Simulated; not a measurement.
# BH₂+ (triplet): correlated methods under varied settings at scale of all distances = 0.885

What do other methods and options give for BH₂+ (triplet) at this geometry, and how long do they take?

Computed with an electronic-structure code, Gaussian basis. Level: the settings change from run to run.

15 further runs of the same task are left out: 11 that didn't finish, 4 set aside as unsound or not needed.

**1. The geometry**

The geometry derives from a PBE0/def2-TZVP stationary point (not a proven minimum). All distances are scaled together.

3 atoms, charge 1, spin multiplicity 3.

Atoms are counted from 1 here; the program's logs count them from 0.

Bond lengths: B1–H2 1.142 Å, B1–H3 1.142 Å. Angles: H2–B1–H3 66.8°.

**2. BCCD on ROHF/def2-mTZVP**

The input, in.yaml:

```yaml
crystal:
  periodic: [false, false, false]
  atoms:
    - {symbol: B, position_ang: [0.000000, 0.000000, -0.149897]}
    - {symbol: H, position_ang: [0.000000, 0.628842, 0.803887]}
    - {symbol: H, position_ang: [0.000000, -0.628842, 0.803887]}
basis:
  gaussian: {orbitals: def2-mTZVP}
total_charge: 1
magnetization: {spin_polarized: false, initial_magnetization: 2}
correlation: {method: bccd, electrons: all}
scf: {omitted_lower_state_checks: [cluster_reference]}
output: {forces: true}
```

Started as:

```bash
> dft run in.yaml --threads 1 --pin off --events-out ev --progress --plain --max-ram 2393MiB
```

What it wrote (excerpt; [...] marks lines left out):

```text
Functional definition: HF
  name "HF"
  cite "Fock, Z. Phys. 61, 126 (1930) doi:10.1007/BF01340294"
  parent pbe
[...]
247 factors; integrals over basis functions are off by at most 9.4e-4 eV
[...]
mean field -688.89329044 eV, -25.3163614750 hartree, gradient 7.7e-7 eV, S^2 2.000000; 0 other end points of the search recorded, 0 dependent functions left out
reference -688.89329044 eV, -25.3163614750 hartree; 4, 2 occupied and 21, 23 virtual orbitals, 247 factors
second order -1.41648823 eV of doubles, -0.04201443 eV of singles
cycle   1  -1.72855301 eV  change   -2.7e-1 eV  update   3.6e-2
[...]
cycle   9  -1.84212751 eV  change   -1.6e-6 eV  update   1.1e-6
[...]
Total energy: -690.73541794 eV, -25.3840584122 hartree
Atom 0 at     0.000000     0.000000    -0.149897 Å, force    -0.000000     0.000000    -4.962989 eV/Å
Atom 1 at     0.000000     0.628842     0.803887 Å, force    -0.000000     1.876262     2.481494 eV/Å
Atom 2 at     0.000000    -0.628842     0.803887 Å, force    -0.000000    -1.876262     2.481494 eV/Å
Dipole moment:     0.000000    -0.000000     0.206892 e Å
Checks for a lower state left out: cluster_reference
```

It took 0.63 s on 1 thread of Arm Neoverse V1, shared host.

From the report: correlation -1.8421 eV; largest double amplitude 0.06.

**3. CASSCF(2,9)/6-31G**

The input, in.yaml:

```yaml
crystal:
  periodic: [false, false, false]
  atoms:
    - {symbol: B, position_ang: [0.000000, 0.000000, -0.149897]}
    - {symbol: H, position_ang: [0.000000, 0.628842, 0.803887]}
    - {symbol: H, position_ang: [0.000000, -0.628842, 0.803887]}
basis:
  gaussian: {orbitals: 6-31G}
total_charge: 1
magnetization: {spin_polarized: false, initial_magnetization: 2}
hamiltonian: {pseudopotentials: {relativity: scalar}}
correlation: {active_space: {window: {electrons: 2, orbitals: 9}}}
accuracy: high
```

The command is unchanged.

What it wrote:

```text
Functional definition: HF
  name "HF"
  cite "Fock, Z. Phys. 61, 126 (1930) doi:10.1007/BF01340294"
  parent pbe
  exchange = exact_x
  correlation = 0
295 factors; integrals over basis functions are off by at most 4.2e-9 eV
mean field evaluation 1: about -687.8793 eV, gradient 7.5e0 eV
mean field evaluation 2: about -687.8804 eV, gradient 7.5e0 eV
mean field evaluation 4: about -688.5601 eV, gradient 4.5e-1 eV
mean field evaluation 8: about -688.5627 eV, gradient 1.1e-4 eV
mean field -688.56270396 eV, -25.3042126458 hartree, gradient 1.1e-8 eV, S^2 2.000000; 0 other end points of the search recorded, 0 dependent functions left out
reference -688.56270396 eV, -25.3042126458 hartree; 4, 2 occupied and 9, 11 virtual orbitals, 295 factors
state -688.61539854 eV, -25.3061491360 hartree
Total energy: -688.61539854 eV, -25.3061491360 hartree
Relativity: scalar
```

It took 0.45 s on 1 thread of Arm Neoverse V1, shared host.

From the report: 81 determinants; active occupations 1.00, 1.00, 0.00, 0.00, 0.00, 0.00, 0.00, 0.00, 0.00.

**4. MRCISD+Q(relaxed)(2,7)/def2-SVPD**

The input, in.yaml:

```yaml
crystal:
  periodic: [false, false, false]
  atoms:
    - {symbol: B, position_ang: [0.000000, 0.000000, -0.149897]}
    - {symbol: H, position_ang: [0.000000, 0.628842, 0.803887]}
    - {symbol: H, position_ang: [0.000000, -0.628842, 0.803887]}
basis:
  gaussian: {orbitals: def2-SVPD}
total_charge: 1
magnetization: {spin_polarized: false, initial_magnetization: 2}
correlation: {method: fic_mrcisd_q_relaxed, electrons: outside_noble_gas, active_space: {window: {electrons: 2, orbitals: 7}, states: [{multiplicity: 3, weights: [1, 1, 0.5]}], root: 0}}
```

Same command.

What it wrote (excerpt; [...] marks lines left out):

```text
Functional definition: HF
  name "HF"
  cite "Fock, Z. Phys. 61, 126 (1930) doi:10.1007/BF01340294"
  parent pbe
[...]
607 factors; integrals over basis functions are off by at most 2.4e-7 eV
[...]
mean field -688.30927942 eV, -25.2948994660 hartree, gradient 2.9e-6 eV, S^2 2.000000; 0 other end points of the search recorded, 0 dependent functions left out
reference -688.30927942 eV, -25.2948994660 hartree; 4, 2 occupied and 32, 34 virtual orbitals, 607 factors
state -688.39200710 eV, -25.2979396519 hartree
state -685.01230243 eV, -25.1737377964 hartree
state -683.60244565 eV, -25.1219265153 hartree
contracted CI cycle   1: correlation 0.00000000 eV, 0.0000000000 hartree, residual 1.01e1 eV
contracted CI cycle   2: correlation -1.51166939 eV, -0.0555528255 hartree, residual 1.98e0 eV
contracted CI cycle   3: correlation -1.58162822 eV, -0.0581237652 hartree, residual 5.97e-1 eV
[...]
contracted CI cycle   2: correlation -1.77548161 eV, -0.0652477457 hartree, residual 2.86e0 eV
contracted CI cycle   3: correlation -1.97353741 eV, -0.0725261620 hartree, residual 1.20e0 eV
contracted CI cycle   4: correlation -2.00523970 eV, -0.0736911999 hartree, residual 4.11e-1 eV
contracted CI cycle   5: correlation -2.00843507 eV, -0.0738086275 hartree, residual 1.19e-1 eV
contracted CI cycle   6: correlation -2.00874217 eV, -0.0738199131 hartree, residual 3.89e-2 eV
contracted CI cycle   7: correlation -2.00878022 eV, -0.0738213115 hartree, residual 1.51e-2 eV
contracted CI cycle   8: correlation -2.00878770 eV, -0.0738215862 hartree, residual 7.12e-3 eV
contracted CI cycle   9: correlation -2.00878884 eV, -0.0738216282 hartree, residual 2.37e-3 eV
contracted CI cycle  10: correlation -2.00878894 eV, -0.0738216319 hartree, residual 6.60e-4 eV
state -683.60244565 eV, -25.1219265153 hartree; corrected -685.72919412 eV, -25.2000830798 hartree
Total energy: -690.03255068 eV, -25.3582285165 hartree
```

It took 3.4 s on 1 thread of Arm Neoverse V1, shared host.

From the report: 24 determinants; active occupations (of the averaged states) 0.80, 0.60, 0.60, 0.00, 0.00, 0.00, 0.00.

**5. CASCI(4,5)/6-31G***

The input, in.yaml:

```yaml
crystal:
  periodic: [false, false, false]
  atoms:
    - {symbol: B, position_ang: [0.000000, 0.000000, -0.149897]}
    - {symbol: H, position_ang: [0.000000, 0.628842, 0.803887]}
    - {symbol: H, position_ang: [0.000000, -0.628842, 0.803887]}
basis:
  gaussian: {orbitals: "6-31G*"}
total_charge: 1
magnetization: {spin_polarized: false, initial_magnetization: 2}
hamiltonian: {pseudopotentials: {relativity: none}}
correlation: {active_space: {window: {electrons: 4, orbitals: 5}, fixed_orbitals: true}}
```

The command is unchanged.

What it wrote:

```text
Functional definition: HF
  name "HF"
  cite "Fock, Z. Phys. 61, 126 (1930) doi:10.1007/BF01340294"
  parent pbe
  exchange = exact_x
  correlation = 0
203 factors; integrals over basis functions are off by at most 5.6e-4 eV
mean field evaluation 1: about -688.1036 eV, gradient 7.7e0 eV
mean field evaluation 2: about -688.1061 eV, gradient 7.7e0 eV
mean field evaluation 4: about -688.7847 eV, gradient 4.8e-1 eV
mean field evaluation 8: about -688.7876 eV, gradient 2.3e-4 eV
mean field -688.78755010 eV, -25.3124755892 hartree, gradient 7.7e-7 eV, S^2 2.000000; 0 other end points of the search recorded, 0 dependent functions left out
reference -688.78755010 eV, -25.3124755892 hartree; 4, 2 occupied and 15, 17 virtual orbitals, 203 factors
state -689.00993712 eV, -25.3206481616 hartree
Total energy: -689.00993712 eV, -25.3206481616 hartree
```

It took 0.06 s on 1 thread of Arm Neoverse V1, shared host.

From the report: 24 determinants; active occupations 1.99, 1.00, 1.00, 0.01, 0.01.

**6. CASSCF(4,4)/aug-cc-pVDZ**

The input, in.yaml:

```yaml
crystal:
  periodic: [false, false, false]
  atoms:
    - {symbol: B, position_ang: [0.000000, 0.000000, -0.149897]}
    - {symbol: H, position_ang: [0.000000, 0.628842, 0.803887]}
    - {symbol: H, position_ang: [0.000000, -0.628842, 0.803887]}
basis:
  gaussian: {orbitals: aug-cc-pVDZ}
total_charge: 1
magnetization: {spin_polarized: false, initial_magnetization: 2}
correlation: {active_space: {window: {electrons: 4, orbitals: 4}, states: [{multiplicity: 3, weights: [1, 1, 1, 1]}]}}
```

Launched as before.

What it wrote:

```text
Functional definition: HF
  name "HF"
  cite "Fock, Z. Phys. 61, 126 (1930) doi:10.1007/BF01340294"
  parent pbe
  exchange = exact_x
  correlation = 0
668 factors; integrals over basis functions are off by at most 2.5e-7 eV
mean field evaluation 1: about -688.2036 eV, gradient 7.5e0 eV
mean field evaluation 2: about -688.2042 eV, gradient 7.5e0 eV
mean field evaluation 4: about -688.9353 eV, gradient 5.1e-1 eV
mean field evaluation 8: about -688.9384 eV, gradient 3.2e-4 eV
mean field -688.93836562 eV, -25.3180179573 hartree, gradient 9.9e-7 eV, S^2 2.000000; 0 other end points of the search recorded, 0 dependent functions left out
reference -688.93836562 eV, -25.3180179573 hartree; 4, 2 occupied and 37, 39 virtual orbitals, 668 factors
state -688.98266471 eV, -25.3196459190 hartree
state -685.63448230 eV, -25.1966024847 hartree
state -684.84398967 eV, -25.1675524164 hartree
state -679.68561405 eV, -24.9779856087 hartree
Total energy: -684.78668768 eV, -25.1654466072 hartree
```

It took 0.3 s on 1 thread of Arm Neoverse V1, shared host.

From the report: 36 determinants; active occupations (of the averaged states) 1.73, 1.01, 0.76, 0.50.

**7. BCCD on UHF/6-31++G****

The input, in.yaml:

```yaml
crystal:
  periodic: [false, false, false]
  atoms:
    - {symbol: B, position_ang: [0.000000, 0.000000, -0.149897]}
    - {symbol: H, position_ang: [0.000000, 0.628842, 0.803887]}
    - {symbol: H, position_ang: [0.000000, -0.628842, 0.803887]}
basis:
  gaussian: {orbitals: "6-31++G**"}
total_charge: 1
magnetization: {spin_polarized: true, initial_magnetization: 2}
correlation: {method: bccd, electrons: outside_noble_gas}
```

Launched as before.

What it wrote (excerpt; [...] marks lines left out):

```text
Functional definition: HF
  name "HF"
  cite "Fock, Z. Phys. 61, 126 (1930) doi:10.1007/BF01340294"
  parent pbe
[...]
279 factors; integrals over basis functions are off by at most 1.1e-3 eV
[...]
mean field -689.00585306 eV, -25.3204980750 hartree, gradient 2.3e-6 eV, S^2 2.003883; 1 other end points of the search recorded, 0 dependent functions left out
determinant -689.00585306 eV, -25.3204980750 hartree, with singles and doubles -690.58175728 eV, -25.3784114869 hartree
determinant -685.67945117 eV, -25.1982550603 hartree, with singles and doubles -687.36228600 eV, -25.2600980997 hartree
1 core orbitals not correlated: weight in the atoms' cores, before any rotation towards them, 1.000 or more for the frozen orbitals, at most 0.000 for the correlated occupied ones
reference -689.00585306 eV, -25.3204980750 hartree; 3, 1 occupied and 27, 29 virtual orbitals, 279 factors
second order -1.21345697 eV of doubles, -0.00000000 eV of singles
cycle   1  -1.56139003 eV  change   -1.3e-1 eV  update   1.4e-2
[...]
cycle   8  -1.57300527 eV  change    6.7e-7 eV  update   2.2e-6
Total energy: -690.57885832 eV, -25.3783049523 hartree
```

It took 0.39 s on 1 thread of Arm Neoverse V1, shared host.

From the report: ⟨S²⟩ of the determinant 2.004 (pure triplet: 2.00); correlation -1.5730 eV; largest double amplitude 0.04.

**8. All runs side by side**

```
                                                       level         correlated  functions  energy (eV)    time
                                     BCCD on ROHF/def2-mTZVP                all         25    -690.7354  0.63 s
                          CASSCF(2,9)/6-31G (relativity set)                            13    -688.6154  0.45 s
MRCISD+Q(relaxed)(2,7)/def2-SVPD (lowest root of an average)  outside noble gas         36    -690.0326   3.4 s
                                           CASCI(4,5)/6-31G*                            19    -689.0099  0.06 s
            CASSCF(4,4)/aug-cc-pVDZ (mean of several states)                            41    -684.7867   0.3 s
                                       BCCD on UHF/6-31++G**  outside noble gas         31    -690.5789  0.39 s
```

**9. What came out**

| quantity | value |
| --- | --- |
| runs | 6 |
| quickest | CASCI(4,5)/6-31G*, 0.06 s |
| slowest | MRCISD+Q(relaxed)(2,7)/def2-SVPD (lowest root of an average), 3.4 s |

**Reading.** Total energies in different bases, with other cores or another treatment of relativity can't be set against each other. MRCISD+Q(relaxed)(2,7)/def2-SVPD (lowest root of an average) took 57 times as long as CASCI(4,5)/6-31G*; the jobs differ in more than the method.
